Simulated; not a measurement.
# B₂H (doublet): one geometry, many settings at distance B1–H3 = 4.052 Å

What do other methods and options give for B₂H (doublet) at this geometry, and how long do they take?

Computed with an electronic-structure code, Gaussian basis. Level: the settings change from run to run.

22 further runs of the same task are left out: 1 for a known fault of the program, 14 that didn't finish, 7 set aside as unsound or not needed.

### 1 What is computed

The geometry derives from a PBE0/def2-TZVP stationary point (not a proven minimum). One bond is set to the value named and the two fragments are kept rigid.

3 atoms, charge 0, spin multiplicity 2.

Atoms are counted from 1 here; the program's logs count them from 0.

Bond lengths: B1–B2 1.523 Å.

### 2 CCSDT on UHF/6-31G*

File in.yaml:

```yaml
crystal:
  periodic: [false, false, false]
  atoms:
    - {symbol: B, position_ang: [0.000000, 0.000000, -0.843096]}
    - {symbol: B, position_ang: [0.000000, 0.000000, -2.365808]}
    - {symbol: H, position_ang: [0.000000, 0.000000, 3.208904]}
basis:
  gaussian: {orbitals: "6-31G*"}
magnetization: {spin_polarized: true, initial_magnetization: 1}
correlation: {method: ccsdt, electrons: outside_noble_gas, diis_vectors: 2}
```

Command:

```console
dft run in.yaml --threads 1 --pin off --events-out ev --progress --plain --max-ram 2393MiB
```

Standard output, shortened:

```text
Functional definition: HF
  name "HF"
  cite "Fock, Z. Phys. 61, 126 (1930) doi:10.1007/BF01340294"
  parent pbe
[...]
524 factors; integrals over basis functions are off by at most 1.7e-7 eV
[...]
mean field -1350.62697900 eV, -49.6346259905 hartree, gradient 1.2e-6 eV, S^2 2.667046; 40 other end points of the search recorded, 0 dependent functions left out
determinant -1350.62697900 eV, -49.6346259905 hartree, with singles and doubles -1353.62622531 eV, -49.7448462593 hartree
determinant -1350.62181882 eV, -49.6344363574 hartree, with singles and doubles -1353.62157079 eV, -49.7446752088 hartree
determinant -1350.33640145 eV, -49.6239474623 hartree, with singles and doubles -1353.30145138 eV, -49.7329110375 hartree
determinant -1350.33145230 eV, -49.6237655847 hartree, with singles and doubles -1353.29675425 eV, -49.7327384214 hartree
determinant -1349.76596749 eV, -49.6029844011 hartree, with singles and doubles -1352.89099015 eV, -49.7178268655 hartree
determinant -1349.56741845 eV, -49.5956878583 hartree, with singles and doubles -1352.61697956 eV, -49.7077571622 hartree
determinant -1349.56256382 eV, -49.5955094540 hartree, with singles and doubles -1352.61222296 eV, -49.7075823602 hartree
determinant -1349.44339301 eV, -49.5911300076 hartree, with singles and doubles -1352.61868921 eV, -49.7078199904 hartree
determinant -1349.38937139 eV, -49.5891447496 hartree, with singles and doubles -1352.66068294 eV, -49.7093632318 hartree
[...]
determinant -1347.20955135 eV, -49.5090378408 hartree, with singles and doubles -1350.92698780 eV, -49.6456511105 hartree
determinant -1347.20949834 eV, -49.5090358924 hartree, with singles and doubles -1350.92879752 eV, -49.6457176163 hartree
determinant -1350.62697900 eV, -49.6346259905 hartree, with singles and doubles -1353.65762343 eV, -49.7460001188 hartree
determinant -1350.62181882 eV, -49.6344363574 hartree, with singles and doubles -1353.65335409 eV, -49.7458432234 hartree
determinant -1350.33640145 eV, -49.6239474623 hartree, with singles and doubles -1353.34978706 eV, -49.7346873412 hartree
determinant -1350.33145230 eV, -49.6237655847 hartree, with singles and doubles -1353.34525530 eV, -49.7345208021 hartree
determinant -1348.40043029 eV, -49.5528018346 hartree, with singles and doubles -1353.26869288 eV, -49.7317071849 hartree
determinant -1348.82151858 eV, -49.5682765437 hartree, with singles and doubles -1353.57632850 eV, -49.7430125854 hartree
2 core orbitals not correlated: weight in the atoms' cores, before any rotation towards them, 1.000 or more for the frozen orbitals, at most 0.000 for the correlated occupied ones
reference -1350.62697900 eV, -49.6346259905 hartree; 4, 3 occupied and 26, 27 virtual orbitals, 524 factors
second order -2.15917343 eV of doubles, -0.00000000 eV of singles
cycle   1  -2.56689865 eV  change   -4.1e-1 eV  update   7.5e-2
[...]
cycle 115  -3.38970132 eV  change    4.8e-7 eV  update   8.2e-7
WARN: the results are in doubt because among natural orbitals the method converges to other amplitudes
Total energy: -1354.01668032 eV, -49.7591952163 hartree
In doubt: among natural orbitals the method converges to other amplitudes
```

Wall time 17 s (1 thread of Arm Neoverse V1, shared host).

From the report: ⟨S²⟩ of the determinant 2.667 (pure doublet: 0.75); correlation -3.3897 eV; T1 0.107; largest double amplitude 0.40. The determinant is far from a pure spin state, so its energy mixes those of several spin states (harmless only where they are near-degenerate, as at dissociation). Mind the lines of doubt at the end of the log.

### 3 CCSD on UHF/cc-pVDZ

Edit in.yaml of step 2 so:

```diff
@@ -7,4 +7,5 @@
 basis:
-  gaussian: {orbitals: "6-31G*"}
+  gaussian: {orbitals: cc-pVDZ, point_charges: [{charge: -1.00, position_ang: [2.611, -0.248, 0.170]}]}
 magnetization: {spin_polarized: true, initial_magnetization: 1}
-correlation: {method: ccsdt, electrons: outside_noble_gas, diis_vectors: 2}
+correlation: {method: ccsd, electrons: valence}
+accuracy: high
```

Launched as before.

Standard output, shortened:

```text
Functional definition: HF
  name "HF"
  cite "Fock, Z. Phys. 61, 126 (1930) doi:10.1007/BF01340294"
  parent pbe
[...]
601 factors; integrals over basis functions are off by at most 3.9e-9 eV
[...]
mean field -1351.37513098 eV, -49.6621200686 hartree, gradient 2.7e-8 eV, S^2 2.655911; 44 other end points of the search recorded, 0 dependent functions left out
determinant -1351.37513098 eV, -49.6621200686 hartree, with singles and doubles -1354.25659556 eV, -49.7680119386 hartree
determinant -1351.24394131 eV, -49.6572989370 hartree, with singles and doubles -1354.20559139 eV, -49.7661375702 hartree
determinant -1351.07223707 eV, -49.6509889227 hartree, with singles and doubles -1353.94879959 eV, -49.7567006456 hartree
determinant -1351.06767948 eV, -49.6508214344 hartree, with singles and doubles -1353.94425025 eV, -49.7565334604 hartree
[...]
determinant -1350.47249859 eV, -49.6289489401 hartree, with singles and doubles -1353.77254253 eV, -49.7502233181 hartree
determinant -1350.20666721 eV, -49.6191798171 hartree, with singles and doubles -1354.29332130 eV, -49.7693615848 hartree
determinant -1349.49424253 eV, -49.5929986927 hartree, with singles and doubles -1354.12110782 eV, -49.7630328560 hartree
2 core orbitals not correlated: weight in the atoms' cores, before any rotation towards them, 1.000 or more for the frozen orbitals, at most 0.000 for the correlated occupied ones
reference -1351.37513098 eV, -49.6621200686 hartree; 4, 3 occupied and 27, 28 virtual orbitals, 601 factors
second order -2.04531071 eV of doubles, -0.00000000 eV of singles
cycle   1  -2.91906915 eV  change   -1.4e-6 eV  update   5.7e-6
[...]
cycle  37  -2.91907290 eV  change   3.4e-10 eV  update  3.8e-10
WARN: the results are in doubt because among natural orbitals full CI differs from the method by -0.101 eV
Total energy: -1354.29420388 eV, -49.7693940190 hartree
In doubt: among natural orbitals full CI differs from the method by -0.101 eV
```

It took 12 s on 1 thread of Arm Neoverse V1, shared host.

From the report: ⟨S²⟩ of the determinant 2.656 (pure doublet: 0.75); correlation -2.9191 eV; T1 0.069; largest double amplitude 0.11. The determinant is far from a pure spin state, so its energy mixes those of several spin states (harmless only where they are near-degenerate, as at dissociation). Mind the lines of doubt at the end of the log.

### 4 CCSDT(Q)/B on UHF/6-31G

File in.yaml:

```yaml
crystal:
  periodic: [false, false, false]
  atoms:
    - {symbol: B, position_ang: [0.000000, 0.000000, -0.843096]}
    - {symbol: B, position_ang: [0.000000, 0.000000, -2.365808]}
    - {symbol: H, position_ang: [0.000000, 0.000000, 3.208904]}
basis:
  gaussian: {orbitals: 6-31G}
magnetization: {spin_polarized: true, initial_magnetization: 1}
correlation: {method: ccsdt_q_b, electrons: outside_noble_gas}
```

Launched as before.

Standard output, shortened:

```text
Functional definition: HF
  name "HF"
  cite "Fock, Z. Phys. 61, 126 (1930) doi:10.1007/BF01340294"
  parent pbe
[...]
435 factors; integrals over basis functions are off by at most 1.2e-7 eV
[...]
mean field -1350.26882785 eV, -49.6214641785 hartree, gradient 1.6e-6 eV, S^2 2.666195; 40 other end points of the search recorded, 0 dependent functions left out
determinant -1350.26882785 eV, -49.6214641785 hartree, with singles and doubles -1352.48081332 eV, -49.7027531452 hartree
determinant -1350.26373299 eV, -49.6212769457 hartree, with singles and doubles -1352.47614129 eV, -49.7025814512 hartree
determinant -1349.97519386 eV, -49.6106733282 hartree, with singles and doubles -1352.12498252 eV, -49.6896766045 hartree
determinant -1349.97032790 eV, -49.6104945075 hartree, with singles and doubles -1352.12023848 eV, -49.6895022641 hartree
[...]
determinant -1349.97032790 eV, -49.6104945075 hartree, with singles and doubles -1352.23185929 eV, -49.6936042531 hartree
determinant -1347.89643946 eV, -49.5342805132 hartree, with singles and doubles -1352.09765027 eV, -49.6886721628 hartree
determinant -1348.39961525 eV, -49.5527718825 hartree, with singles and doubles -1352.40234870 eV, -49.6998696235 hartree
2 core orbitals not correlated: weight in the atoms' cores, before any rotation towards them, 1.000 or more for the frozen orbitals, at most 0.000 for the correlated occupied ones
reference -1350.26882785 eV, -49.6214641785 hartree; 4, 3 occupied and 14, 15 virtual orbitals, 435 factors
second order -1.38397548 eV of doubles, -0.00000000 eV of singles
cycle   1  -1.72607810 eV  change   -3.4e-1 eV  update   7.3e-2
[...]
cycle  67  -2.53451772 eV  change    2.0e-8 eV  update   1.8e-7
perturbative correction -0.05936582 eV, -0.0021816536 hartree
WARN: the results are in doubt because among natural orbitals the method converges to other amplitudes
Total energy: -1352.86271139 eV, -49.7167876405 hartree
In doubt: among natural orbitals the method converges to other amplitudes
```

It took 6 s on 1 thread of Arm Neoverse V1, shared host.

From the report: ⟨S²⟩ of the determinant 2.666 (pure doublet: 0.75); correlation -2.5939 eV; T1 0.066; largest double amplitude 0.71. The determinant is far from a pure spin state, so its energy mixes those of several spin states (harmless only where they are near-degenerate, as at dissociation). Mind the lines of doubt at the end of the log.

### 5 BCCD on UHF/def2-SVPD

Edit in.yaml of step 4 so:

```diff
@@ -7,4 +7,6 @@
 basis:
-  gaussian: {orbitals: 6-31G}
+  gaussian: {orbitals: def2-SVPD}
 magnetization: {spin_polarized: true, initial_magnetization: 1}
-correlation: {method: ccsdt_q_b, electrons: outside_noble_gas}
+correlation: {method: bccd, electrons: outside_noble_gas}
+scf: {lower_state_search: full}
+output: {forces: true}
```

Same command.

Standard output, shortened:

```text
Functional definition: HF
  name "HF"
  cite "Fock, Z. Phys. 61, 126 (1930) doi:10.1007/BF01340294"
  parent pbe
[...]
477 factors; integrals over basis functions are off by at most 1.3e-3 eV
[...]
mean field -1349.58636500 eV, -49.5963841311 hartree, gradient 6.7e-6 eV, S^2 2.684297; 49 other end points of the search recorded, 0 dependent functions left out
determinant -1349.58636500 eV, -49.5963841311 hartree, with singles and doubles -1352.59440638 eV, -49.7069276131 hartree
determinant -1349.57945054 eV, -49.5961300297 hartree, with singles and doubles -1352.58752375 eV, -49.7066746812 hartree
determinant -1349.34062371 eV, -49.5873533056 hartree, with singles and doubles -1352.29238148 eV, -49.6958284027 hartree
determinant -1349.33477050 eV, -49.5871382039 hartree, with singles and doubles -1352.28841242 eV, -49.6956825424 hartree
[...]
determinant -1347.28282817 eV, -49.5117307141 hartree, with singles and doubles -1352.19920561 eV, -49.6924042525 hartree
2 core orbitals not correlated: weight in the atoms' cores, before any rotation towards them, 1.000 or more for the frozen orbitals, at most 0.000 for the correlated occupied ones
reference -1349.58636500 eV, -49.5963841311 hartree; 4, 3 occupied and 42, 43 virtual orbitals, 477 factors
second order -2.17291386 eV of doubles, -0.00000000 eV of singles
cycle   1  -3.03864876 eV  change    4.6e-4 eV  update   2.0e-2
[...]
cycle  25  -3.02280109 eV  change   -2.6e-8 eV  update   3.1e-7
[...]
Total energy: -1352.60916608 eV, -49.7074700221 hartree
Atom 0 at     0.000000     0.000000    -0.843096 Å, force    -0.000000    -0.000000     1.765913 eV/Å
Atom 1 at     0.000000     0.000000    -2.365808 Å, force     0.000000     0.000000    -1.752390 eV/Å
Atom 2 at     0.000000     0.000000     3.208904 Å, force     0.000000    -0.000000    -0.013524 eV/Å
Dipole moment:     0.000000    -0.000000    -0.019150 e Å
```

It took 23 s on 1 thread of Arm Neoverse V1, shared host.

From the report: ⟨S²⟩ of the determinant 2.684 (pure doublet: 0.75); correlation -3.0228 eV; largest double amplitude 0.13. The determinant is far from a pure spin state, so its energy mixes those of several spin states (harmless only where they are near-degenerate, as at dissociation).

### 6 The runs in one table

Where basis and cores are those of an earlier FCI/6-31G run (-1352.7491 eV), and the state is the same kind, the miss against it is given. † marks a result that the program doubts.

| level | correlated | functions | energy (eV) | from FCI (meV) | time |
| --- | --- | --- | --- | --- | --- |
| CCSDT on UHF/6-31G* † | outside noble gas | 32 | -1354.0167 |  | 17 s |
| CCSD on UHF/cc-pVDZ (beside a point charge) † | valence | 33 | -1354.2942 |  | 12 s |
| CCSDT(Q)/B on UHF/6-31G † | outside noble gas | 20 | -1352.8627 | -113.6 | 6 s |
| BCCD on UHF/def2-SVPD | outside noble gas | 48 | -1352.6092 |  | 23 s |

### 7 Summary of results

```
quantity                           value
    runs                               4
quickest  CCSDT(Q)/B on UHF/6-31G †, 6 s
 slowest     BCCD on UHF/def2-SVPD, 23 s
```

What this shows: Total energies in different bases, with other cores or another treatment of relativity can't be set against each other. BCCD on UHF/def2-SVPD took 4 times as long as CCSDT(Q)/B on UHF/6-31G †; the jobs differ in more than the method.
